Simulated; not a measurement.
## Property card for InAgSe$_{2}$

InAgSe2:
```
CELL_PARAMETERS angstrom
     -3.03135     3.03135     5.93850
      3.03135    -3.03135     5.93850
      3.03135     3.03135    -5.93850
ATOMIC_POSITIONS crystal
  Ag 0.00000 0.00000 0.00000
  Ag 0.75000 0.25000 0.50000
  Se 0.37500 0.37472 0.49972
  Se 0.62528 0.12500 0.00028
  Se 0.87500 0.87528 0.50028
  Se 0.12472 0.62500 0.99972
  In 0.50000 0.50000 0.00000
  In 0.25000 0.75000 0.50000
```

Space group I-42d (No. 122), chalcopyrite; conventional cell a = 6.0627 Å, b = 6.0627 Å, c = 11.8770 Å, α = 90.00°, β = 90.00°, γ = 90.00°.

Method: PBEsol in a plane-wave PAW code. Geometry: relaxed at this level of theory. Other levels are named where they apply.

### Cell and energy

- Volume per atom: 27.28 Å³
- Density: 5.79 g/cm³
- Formation energy from the elements (no fitted shifts): -371 meV/atom

### Electronic structure

Electronic character: no gap, with almost no states at the Fermi level (zero-gap or semimetallic)
Density of states at the Fermi level: 0.00 states/eV per atom (mean over ±0.08 eV)
HSE06 gap on the PBEsol cell: 0.87 eV (the crystal is a semiconductor, and the closed gap is an error of PBEsol)
Gap with spin–orbit coupling: about 0.03 eV on the mesh and path

### Mechanics

- Bulk modulus (Birch–Murnaghan fit) = 54.0 GPa
- Pressure derivative B′ = 5.0

Measured values beside these (the calculation is for a static lattice, so differences also hold thermal and zero-point effects unless the basis says static lattice):

| quantity | measured | PBEsol | basis and source |
|---|---|---|---|
| gap (eV) | 1.24 | 0.00 (0.03 with spin–orbit coupling) | direct or pseudo-direct at Γ; temperature not stated; as given in Arghya Ghosh, Subrata Jana, Dimple Rani et al., Physical review. B. (2024), arXiv:2401.16805 |

The cell was relaxed with PBEsol under the symmetry of its start. No spin polarisation was allowed. The references are the lowest solids computed at this level, not always the standard phases. Spin–orbit coupling is left out wherever it is not named.

Potentials: the later of the program's two PAW sets.
